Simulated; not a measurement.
KTaO3 (cubic perovskite): measured values beside static-lattice DFT from the program (plane waves, PAW), each functional on its own relaxed cell.

Basis and source of the measured values:
- B₀: temperature not stated; as given in S. Tinte, M. G. Stachiotti, C. O. Rodriguez et al., Physical review. B, Condensed matter (1998), arXiv:cond-mat/9809379
- gap: indirect; temperature not stated; as given in Burak Himmetoglu, Anderson Janotti, Journal of Physics Condensed Matter (2016), arXiv:1601.06205
- ε∞: room temperature; 300 K; as given in Yoshimasa Fujii, Tunetaro Sakudo, Journal of the Physical Society of Japan (1976), doi:10.1143/jpsj.41.888
- C11, C12, C44: temperature not stated; as given in arXiv:2111.11352

```json
[
 {"quantity": "B₀ (GPa)", "measured": "…", "r²SCAN": "209"},
 {"quantity": "gap (eV)", "measured": "…", "r²SCAN": "2.63"},
 {"quantity": "ε∞", "measured": "…", "r²SCAN": "4.91"},
 {"quantity": "C11 (GPa)", "measured": "…", "r²SCAN": "462"},
 {"quantity": "C12 (GPa)", "measured": "…", "r²SCAN": "82.8"},
 {"quantity": "C44 (GPa)", "measured": "…", "r²SCAN": "108"}
]
```

### Question
Fill in the missing entries.

### Answer

- B₀ (GPa), measured: 220
- gap (eV), measured: 3.64
- ε∞, measured: 4.59
- C11 (GPa), measured: 431
- C12 (GPa), measured: 103
- C44 (GPa), measured: 109

Where the basis is not the static lattice, differences also hold thermal and zero-point effects, which the calculations leave out.

The cell was relaxed under the symmetry of its start. Rows with no word on spin ran without spin polarisation. Spin–orbit coupling is left out wherever it is not named.

Potentials: the later of the program's two PAW sets.

The program is a plane-wave DFT code.
